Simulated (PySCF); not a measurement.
**trichlorofluoromethane (CCl₃F): electronic excitations and core binding energies**

Wanted: the electronic excitations and core binding energies of trichlorofluoromethane (CCl₃F) (`FC(Cl)(Cl)Cl`), by calculation.

Programs: PySCF 2.14.0, with density-fitted response routines of our own. Each step states its level of theory. These are calculated values for one molecule in the gas phase, unless marked as measured. Atoms count from 0, in the outputs and in this text.

**Experimental background.**

Cunha, Hait, Kang, Mao, Head-Gordon, J. Phys. Chem. Lett. 2022, 13, 3438 (arXiv:2111.08405) reports, for the gas: Cl1s binding energy of Cl2 2829.3 eV.

The runs below are set against these values where they give the same quantity.

### Step 1. The molecule as given

5 atoms, charge 0, multiplicity 1; geometry from: GFN2-xTB.

Bonds of the start (Å): F0–C1 1.34, C1–Cl2 1.77, C1–Cl3 1.77, C1–Cl4 1.77.

### Step 2. Excited states and response: B3LYP/def2-SVPD

Job settings and geometry (Å):

```
{"job": {"kind": "uv", "xc": "B3LYP", "basis": "def2-SVPD", "nstates": 8, "ntriplets": 3}, "charge": 0, "multiplicity": 1}
F      0.060305    -0.141039     1.396058
C      0.004642    -0.006315     0.066724
Cl    -0.457934     1.660563    -0.312646
Cl     1.602752    -0.370613    -0.603874
Cl    -1.201142    -1.139743    -0.563447
```

With the program's defaults for keys left out, this is: TDDFT B3LYP/def2-SVPD, vertical, gas phase, core orbitals frozen in the response.

The program printed:

```text
coarse grid: 7048 points
cycle   1  E = -1517.7687374976  dE =  7.112e-01  |g| = 7.532e-01  |ddm| = 2.836e+00
cycle   2  E = -1517.3987615454  dE =  3.700e-01  |g| = 1.563e+00  |ddm| = 2.032e+00
cycle   3  E = -1517.8968564406  dE = -4.981e-01  |g| = 5.640e-02  |ddm| = 1.431e+00
cycle   4  E = -1517.8969003067  dE = -4.387e-05  |g| = 5.030e-02  |ddm| = 9.758e-02
cycle   5  E = -1517.8974360520  dE = -5.357e-04  |g| = 1.009e-02  |ddm| = 5.184e-02
cycle   6  E = -1517.8974556231  dE = -1.957e-05  |g| = 9.890e-04  |ddm| = 1.143e-02
cycle   7  E = -1517.8974558613  dE = -2.381e-07  |g| = 2.072e-04  |ddm| = 1.883e-03
final grid: 58056 points
cycle   8  E = -1518.0528677193  dE = -9.076e-06  |g| = 3.646e-03  |ddm| = 2.312e-02
cycle   9  E = -1518.0528646474  dE =  3.072e-06  |g| = 5.434e-03  |ddm| = 7.585e-03
cycle  10  E = -1518.0528700666  dE = -5.419e-06  |g| = 7.709e-04  |ddm| = 4.727e-03
cycle  11  E = -1518.0528702106  dE = -1.440e-07  |g| = 1.178e-04  |ddm| = 1.042e-03
cycle  12  E = -1518.0528702133  dE = -2.652e-09  |g| = 4.888e-05  |ddm| = 1.514e-04
cycle  13  E = -1518.0528702138  dE = -4.843e-10  |g| = 6.197e-06  |ddm| = 5.037e-05
converged SCF energy = -1518.0528702138

Static polarisability (au): isotropic 57.284, principal 47.577 62.134 62.141

Singlet excitations
state   eV       nm        f      main configurations
  1   6.0495    204.9   0.00000   H->L 0.99
  2   6.4874    191.1   0.01219   H-1->L 0.97
  3   6.4881    191.1   0.01221   H-2->L 0.97
  4   7.2585    170.8   0.02059   H->L+1 0.40, H-3->L 0.36, H-4->L 0.12
  5   7.2592    170.8   0.02063   H->L+2 0.40, H-4->L 0.36, H-3->L 0.12
  6   7.4272    166.9   0.00054   H->L+1 0.50, H-3->L 0.33, H-4->L 0.12
  7   7.4278    166.9   0.00052   H->L+2 0.50, H-4->L 0.34, H-3->L 0.12
  8   7.4689    166.0   0.00004   H-5->L 0.68, H-1->L+1 0.08

Triplet excitations (Tamm-Dancoff, eV): 5.5286 5.8742 5.8746
```

It took 8.2 s on 1 thread, shared host.

The orbitals next to the gap, with their largest atomic shares:

```
orbital      eV                         atoms
 HOMO−3  -10.21  Cl2 39 %, Cl3 23 %, Cl4 22 %
 HOMO−2   -9.38  Cl2 52 %, Cl3 21 %, Cl4 20 %
 HOMO−1   -9.38  Cl4 42 %, Cl3 41 %, Cl2 10 %
   HOMO   -8.98  Cl3 33 %, Cl4 33 %, Cl2 33 %
   LUMO   -1.70  Cl2 25 %, Cl3 25 %, Cl4 25 %
 LUMO+1   -0.46   Cl3 34 %, C1 33 %, Cl2 19 %
 LUMO+2   -0.46   C1 33 %, Cl4 33 %, Cl2 22 %
```

With each of the 8 states as a Gaussian band of 0.4 eV half-width at 1/e, the curve within the window shown has maxima at 190 nm (ε 1,000), 171 nm (ε 1,700) L/(mol cm). Beyond the last state computed it falls off for lack of states. The curve at chosen wavelengths:

| nm | ε (L/mol/cm) |
| --- | --- |
| 160 | 350 |
| 163 | 755 |
| 165 | 1086 |
| 168 | 1528 |
| 171 | 1728 |
| 173 | 1690 |
| 176 | 1453 |
| 179 | 1174 |
| 181 | 1046 |
| 184 | 976 |
| 187 | 1006 |
| 189 | 1032 |
| 192 | 1021 |
| 195 | 920 |
| 198 | 748 |
| 200 | 616 |
| 203 | 425 |
| 206 | 268 |
| 208 | 188 |
| 211 | 104 |
| 214 | 54 |
| 216 | 33 |
| 219 | 15 |
| 222 | 7 |
| 224 | 4 |
| 227 | 2 |

Ground-state properties from the same run:

```
           property  computed
  dipole moment (D)      0.41
polarisability (Å³)      8.49
 HOMO–LUMO gap (eV)      7.28
      −ε(HOMO) (eV)      8.98
```

### Step 3. Core holes by ΔSCF: SCAN, X2C

Job settings and geometry (Å):

```
{"job": {"kind": "xps"}, "charge": 0, "multiplicity": 1}
F      0.060305    -0.141039     1.396058
C      0.004642    -0.006315     0.066724
Cl    -0.457934     1.660563    -0.312646
Cl     1.602752    -0.370613    -0.603874
Cl    -1.201142    -1.139743    -0.563447
```

Method: delta-SCF UKS SCAN, pcX-2 on the ionised atom, pcseg-1 elsewhere, spin-free X2C.

The program printed:

```text
ground state, core basis on atom 0 (F), 113 functions
  cycle   1  E = -1522.37425059  |g| = 7.55e-01
  cycle   2  E = -1521.98579558  |g| = 1.63e+00
  cycle   3  E = -1522.48524310  |g| = 6.59e-02
  cycle   4  E = -1522.48579914  |g| = 4.71e-02
  cycle   5  E = -1522.48624054  |g| = 1.85e-02
  cycle   6  E = -1522.48630062  |g| = 2.18e-03
  cycle   7  E = -1522.48630353  |g| = 5.00e-04
  cycle   8  E = -1522.48630414  |g| = 1.20e-04
  E(ground) = -1522.49481851 Eh
hole in F 1s of atom 0
  cycle   1  E = -1496.06318566  |g| = 2.58e+00
  cycle   2  E = -1495.46666550  |g| = 2.41e+00
  cycle   3  E = -1496.59113371  |g| = 8.45e-01
  cycle   4  E = -1496.78123070  |g| = 6.30e-01
  cycle   5  E = -1496.96390541  |g| = 4.57e-02
  cycle   6  E = -1496.96456758  |g| = 2.11e-02
  cycle   7  E = -1496.96480097  |g| = 2.92e-03
  cycle   8  E = -1496.96480665  |g| = 9.31e-04
  cycle   9  E = -1496.96480574  |g| = 3.71e-04
  E(ion) = -1496.97666824 Eh   <S^2> = 0.7577   hole on atom = 1.000   binding energy = 694.384 eV
ground state, core basis on atom 1 (C), 113 functions
  cycle   1  E = -1522.45272677  |g| = 1.13e-01
  cycle   2  E = -1522.44886820  |g| = 1.81e-01
  cycle   3  E = -1522.45418415  |g| = 2.02e-02
  cycle   4  E = -1522.45421712  |g| = 1.28e-02
  cycle   5  E = -1522.45425582  |g| = 1.76e-03
  cycle   6  E = -1522.45425965  |g| = 1.31e-04
  E(ground) = -1522.45869799 Eh
hole in C 1s of atom 1
  cycle   1  E = -1510.93098131  |g| = 1.52e+00
  cycle   2  E = -1507.54800078  |g| = 3.11e+00
  cycle   3  E = -1511.29431881  |g| = 6.86e-01
  cycle   4  E = -1511.39055659  |g| = 5.76e-01
  cycle   5  E = -1511.50440081  |g| = 1.37e-01
  cycle   6  E = -1511.51143074  |g| = 2.07e-02
  cycle   7  E = -1511.51166182  |g| = 7.63e-03
  cycle   8  E = -1511.51171342  |g| = 3.82e-03
  cycle   9  E = -1511.51173709  |g| = 1.99e-03
  cycle  10  E = -1511.51174313  |g| = 8.11e-04
  cycle  11  E = -1511.51174239  |g| = 4.27e-04
  E(ion) = -1511.50824680 Eh   <S^2> = 0.7971   hole on atom = 1.000   binding energy = 297.977 eV
ground state, core basis on atom 2 (Cl), 124 functions
  cycle   1  E = -1522.62422512  |g| = 4.86e-01
  cycle   2  E = -1522.62434938  |g| = 5.05e-02
  cycle   3  E = -1522.62416441  |g| = 4.99e-02
  cycle   4  E = -1522.62451815  |g| = 1.71e-02
  cycle   5  E = -1522.62458088  |g| = 3.40e-03
  cycle   6  E = -1522.62458254  |g| = 7.88e-04
  cycle   7  E = -1522.62458154  |g| = 1.73e-04
  E(ground) = -1522.61830224 Eh
hole in Cl 1s of atom 2
  cycle   1  E = -1417.38138321  |g| = 5.47e+00
  cycle   2  E = -1416.66065012  |g| = 2.49e+00
  cycle   3  E = -1417.06969162  |g| = 1.61e+00
  cycle   4  E = -1418.60360024  |g| = 2.26e-01
  cycle   5  E = -1418.60218357  |g| = 2.18e-01
  cycle   6  E = -1418.62213389  |g| = 6.07e-02
  cycle   7  E = -1418.62361589  |g| = 1.87e-02
  cycle   8  E = -1418.62372757  |g| = 1.05e-02
  cycle   9  E = -1418.62376948  |g| = 1.98e-03
  cycle  10  E = -1418.62377234  |g| = 6.27e-04
  cycle  11  E = -1418.62377096  |g| = 2.66e-04
  E(ion) = -1418.62300301 Eh   <S^2> = 0.7530   hole on atom = 1.000   binding energy = 2829.856 eV
hole in Cl 2p of atom 2
  cycle   1  E = -1514.51578667  |g| = 1.70e+00
  cycle   2  E = -1513.31083540  |g| = 1.72e+00
  cycle   3  E = -1514.51209628  |g| = 8.70e-01
  cycle   4  E = -1514.94879753  |g| = 2.34e-01
  cycle   5  E = -1514.96819469  |g| = 1.47e-01
  cycle   6  E = -1514.97814676  |g| = 2.52e-02
  cycle   7  E = -1514.97831404  |g| = 1.74e-02
  cycle   8  E = -1514.97841887  |g| = 5.10e-03
  cycle   9  E = -1514.97842571  |g| = 9.31e-04
  cycle  10  E = -1514.97842747  |g| = 2.60e-04
  E(ion) = -1514.97814728 Eh   <S^2> = 0.7524   hole on atom = 1.001   binding energy = 207.899 eV
  2p3/2 = 207.291 eV   2p1/2 = 208.945 eV
```

Run time: 9.8 s. Hardware: 1 thread, shared host.

Binding energies by hole, beside the orbital energy of the ground state; the difference holds orbital relaxation and, for a density functional, its self-interaction error:

```
       hole     stands for                                        environment  ΔSCF (eV; 2p as the shell's mean)  −ε (eV)   ⟨S²⟩  measured (eV)
  F1s on F0             F0                          fluorine on an sp3 carbon                             694.38    668.6  0.758              –
  C1s on C1             C1  fully substituted sp3 carbon bonded to 3 Cl and F                             297.98    281.2  0.797              –
Cl1s on Cl2  Cl2, Cl3, Cl4                               chlorine bonded to C                            2829.86   2764.8  0.753        2829.30
Cl2p on Cl2  Cl2, Cl3, Cl4                               chlorine bonded to C                             207.84    194.6  0.752              –
```

Measured: gas; Cunha, Hait, Kang, Mao, Head-Gordon, J. Phys. Chem. Lett. 2022, 13, 3438 (arXiv:2111.08405).

Each hole run stands for the others of its class of like atoms.

With the spin-orbit splitting: Cl2 2p3/2 207.29, 2p1/2 208.95 eV. The table gives each 2p level as the mean over the whole 2p shell (two parts 2p3/2, one part 2p1/2), which differs a little from the single hole in the log.

### Step 4. Summary of results

```
                                quantity                        value
        lowest singlet (B3LYP/def2-SVPD)  6.05 eV (205 nm), f = 0.000
brightest single state of those computed  state 5, 7.26 eV, f = 0.021
                          lowest triplet                      5.53 eV
        F1s binding energies, SCAN/pcX-2                 F0 694.38 eV
        C1s binding energies, SCAN/pcX-2                 C1 297.98 eV
       Cl1s binding energies, SCAN/pcX-2               Cl2 2829.86 eV
       Cl2p binding energies, SCAN/pcX-2                Cl2 207.84 eV
```

The first singlet state (HOMO→LUMO 0.99) lies at 6.05 eV and is dark; of the 8 states computed, the strongest absorption comes from states 4 to 5 together at 7.26 eV. The lowest triplet lies 0.52 eV below the lowest singlet (triplets in Tamm-Dancoff, singlets in full TDDFT). At SCAN/pcX-2 the measured binding energy compared here is missed by +0.56 eV.
